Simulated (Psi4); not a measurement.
**H2S (hydrogen sulfide) at PBE/aug-cc-pVTZ**

Aim: the energy change on altering one bond length of H2S (hydrogen sulfide) at PBE/aug-cc-pVTZ, from 2 runs. 

The results are computed with Psi4 1.11.

2 further runs of the same task are left out: 1 that didn't finish, 1 set aside as unsound or not needed.

**What was measured.**

From NIST CCCBDB, for the gas: dipole moment 0.97 D.

The results are compared with them further down.

### Step 1. Starting point

H2S: 3 atoms, total charge 0, spin state singlet. SMILES: `S`. Geometry: relaxed at PBE0-D4/def2-TZVP.

Bond lengths: S1–H2 1.341 Å, S1–H3 1.341 Å. Angles: H2–S1–H3 92.3°.

### Step 2. Energy and forces at PBE/aug-cc-pVTZ

Input file h2s.py:

```python
import psi4

psi4.set_memory('1600 MB')
psi4.set_num_threads(1)
psi4.core.set_output_file('run.log', False)

molecule = psi4.geometry("""
0 1
S
H 1 1.341186
H 1 1.341266 2 92.29514
units angstrom
symmetry c1
no_reorient
no_com
""")

options = {'basis': 'aug-cc-pVTZ', 'reference': 'rks', 'puream': True, 'e_convergence': 1e-09, 'd_convergence': 1e-08, 'scf_type': 'pk', 'dft_radial_points': 99, 'dft_spherical_points': 590}
psi4.set_options(options)

E = psi4.gradient("pbe", molecule=molecule)
print('gradient / Eh bohr^-1')
print(E.np.round(6))
```

Started as:

```
$ python h2s.py
```

run.log:

```text
[...]
  Running in c1 symmetry.
[...]
  Nuclear repulsion =   12.899079526701611
[...]
  Multiplicity = 1
[...]
  Nalpha       = 9
  Nbeta        = 9
[...]
    Number of basis functions: 96
[...]
   @RKS iter   1:  -399.15949461095232   -9.94101e-02   4.11935e-03 DIIS/ADIIS
[...]
   @RKS iter  10:  -399.23296580027596    5.68434e-14   2.37314e-10 DIIS
[...]
    Orbital Energies [Eh]
    ---------------------
    Doubly Occupied:
       1A    -88.089935     2A     -7.689468     3A     -5.712788
       4A     -5.709327     5A     -5.702127     6A     -0.681018
       7A     -0.405929     8A     -0.333026     9A     -0.231756
[...]
  @RKS Final Energy:  -399.23296580027596
   => Energetics <=
    Nuclear Repulsion Energy =             12.8990795267016107
    One-Electron Energy =                -576.6149339484010170
    Two-Electron Energy =                 190.6790062120322773
    DFT Exchange-Correlation Energy =     -26.1961175906088428
    Empirical Dispersion Energy =           0.0000000000000000
    VV10 Nonlocal Energy =                  0.0000000000000000
    Total Energy =                       -399.2329658002759629
[...]
 Multipole Moments:
 ------------------------------------------------------------------------------------
     Multipole            Electronic (a.u.)      Nuclear  (a.u.)        Total (a.u.)
 ------------------------------------------------------------------------------------
 L = 1.  Multiply by 2.5417464519 to convert [e a0] to [Debye]
 Dipole X            :          0.8984555           -1.1808282           -0.2823727
 Dipole Y            :          0.8630982           -1.1343791           -0.2712809
 Dipole Z            :          0.0000000            0.0000000            0.0000000
 Magnitude           :                                                    0.3915707
[...]
  -Total Gradient:
     Atom            X                  Y                   Z
    ------   -----------------  -----------------  -----------------
       1       -0.006978910106    -0.006746578174     0.000000000000
       2        0.000431641991     0.006576924086    -0.000000000000
       3        0.006547170577     0.000169557637     0.000000000000
[...]
```

On the terminal:

```text
gradient / Eh bohr^-1
[[-0.006979 -0.006747  0.      ]
 [ 0.000432  0.006577 -0.      ]
 [ 0.006547  0.00017   0.      ]]
```

Run time: 16 s. Hardware: 1 thread of Intel Xeon Platinum 8375C at 2.90GHz (Ice Lake), shared host; peak memory 1 GiB.

### Step 3. The distorted shape, same level

Input file input.in:

```
memory 1.6 GB

molecule {
  0 1
  S      1.55360432    -0.28282586     0.82947261
  H      0.80224921     2.13281104     0.67545993
  H     -1.12136348    -1.35512260    -0.76779572
  units bohr
  symmetry c1
  no_reorient
  no_com
}

set globals {
  basis                aug-cc-pVTZ
  reference            rks
  puream               true
  e_convergence        1e-09
  d_convergence        1e-08
  scf_type             pk
  dft_radial_points    99
  dft_spherical_points 590
}

e, wfn = gradient('pbe', return_wfn=True)
oeprop(wfn, 'WIBERG_LOWDIN_INDICES', 'MAYER_INDICES', 'LOWDIN_CHARGES')
print_variables()
```

Started as:

```
$ psi4 input.in input.out -n 1
```

input.out:

```text
[...]
  Running in c1 symmetry.
[...]
  Nuclear repulsion =   11.404936199742313
[...]
  Multiplicity = 1
[...]
  Nalpha       = 9
  Nbeta        = 9
[...]
    Number of basis functions: 96
[...]
   @RKS iter   1:  -399.11329160609404   -1.64489e-01   4.16006e-03 DIIS/ADIIS
[...]
   @RKS iter  10:  -399.19514651937044   -1.00613e-11   4.89529e-09 DIIS
[...]
    Orbital Energies [Eh]
    ---------------------
    Doubly Occupied:
       1A    -88.108741     2A     -7.702744     3A     -5.727266
       4A     -5.723448     5A     -5.714932     6A     -0.658284
       7A     -0.376327     8A     -0.323475     9A     -0.229751
[...]
  @RKS Final Energy:  -399.19514651937044
   => Energetics <=
    Nuclear Repulsion Energy =             11.4049361997423127
    One-Electron Energy =                -573.5956350633695138
    Two-Electron Energy =                 189.0987635829102942
    DFT Exchange-Correlation Energy =     -26.1032112386535431
    Empirical Dispersion Energy =           0.0000000000000000
    VV10 Nonlocal Energy =                  0.0000000000000000
    Total Energy =                       -399.1951465193704394
[...]
 Multipole Moments:
 ------------------------------------------------------------------------------------
     Multipole            Electronic (a.u.)      Nuclear  (a.u.)        Total (a.u.)
 ------------------------------------------------------------------------------------
 L = 1.  Multiply by 2.5417464519 to convert [e a0] to [Debye]
 Dipole X            :        -24.8413131           24.5385549           -0.3027583
 Dipole Y            :          3.9262718           -3.7475253            0.1787465
 Dipole Z            :        -13.3274616           13.1792260           -0.1482356
 Magnitude           :                                                    0.3815582
[...]
  -Total Gradient:
     Atom            X                  Y                   Z
    ------   -----------------  -----------------  -----------------
       1        0.055677382942     0.032606915450     0.034361602621
       2        0.004267104298    -0.006568959734     0.001650067448
       3       -0.059944574269    -0.026037896773    -0.036011711857
[...]
```

Run time: 17 s. Hardware: 1 thread of Intel Xeon Platinum 8375C at 2.90GHz (Ice Lake), shared host; peak memory 1 GiB.

### Step 4. Results

Level: PBE/aug-cc-pVTZ.

| quantity | value |
| --- | --- |
| first shape: total energy | -399.23297 Eh |
| first shape: dipole moment | 1.00 D |
| first shape: HOMO energy | -6.31 eV |
| first shape: LUMO energy | -0.87 eV |
| first shape: HOMO–LUMO gap | 5.44 eV |
| first shape: largest force on an atom | 0.499 eV/Å |
| distorted shape: total energy | -399.19515 Eh |
| distorted shape: dipole moment | 0.97 D |
| distorted shape: HOMO energy | -6.25 eV |
| distorted shape: LUMO energy | -2.80 eV |
| distorted shape: HOMO–LUMO gap | 3.46 eV |
| distorted shape: largest force on an atom | 3.837 eV/Å |
| energy change with the S1–H3 bond stretched from 1.341 to 1.744 Å | 1.029 eV |

What this shows: With the S1–H3 bond stretched from 1.341 to 1.744 Å the energy rises by 1.03 eV (24 kcal/mol). The first shape isn't relaxed at this level, so the change isn't measured from a minimum. The largest force (first shape) is 0.50 eV/Å: the shape isn't a stationary point for this species at this level. Experiment gives 0.97 D for the dipole moment (NIST CCCBDB), so the computed value is 0.03 D (2.6 %) too high.
